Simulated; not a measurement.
With the unnamed program at the PBE level (PAW), Rh in the fcc (Cu type) structure (Fm-3m) relaxes to a = 3.830 Å. Rh has 12 nearest neighbours from 2.71 Å (cuboctahedral).

Electronic character: metallic (no gap).

The bulk modulus is 257 GPa. The relaxed-ion elastic constants in GPa are C11 = 409, C12 = 181, C44 = 183. The elastic constants imply a Debye temperature near 484 K.

Measured, for comparison: a (Å) 3.794 [static lattice; 0 K; as given in Daniel Mejia-Rodriguez, S. B. Trickey, Physical review. B. (2018), arXiv:1807.09216] against 3.830; B₀ (GPa) 271 [static lattice; 0 K; as given in H. Levämäki, M. P. J. Punkkinen, K. Kokko et al., Physical Review B (2014), arXiv:1402.3671] against 257; C11 (GPa) 413 [temperature not stated; as given in Michael J. Mehl, Dimitrios A. Papaconstantopoulos, Physical review. B, Condensed matter (1996), arXiv:mtrl-th/9602003] against 409. The calculation is for a static lattice.

The cell was relaxed with PBE under the symmetry of its start. No spin polarisation was allowed. As this level gives no gap, shear constants depend on the k-mesh and smearing (Fermi–Dirac, 0.1 eV here). On the denser mesh and wider smearing of the elastic run this cell carries a stress of 0.4 GPa. Scalar-relativistic: spin–orbit coupling is off unless named, which matters more the heavier the elements.

Potentials: the later of the program's two PAW sets.
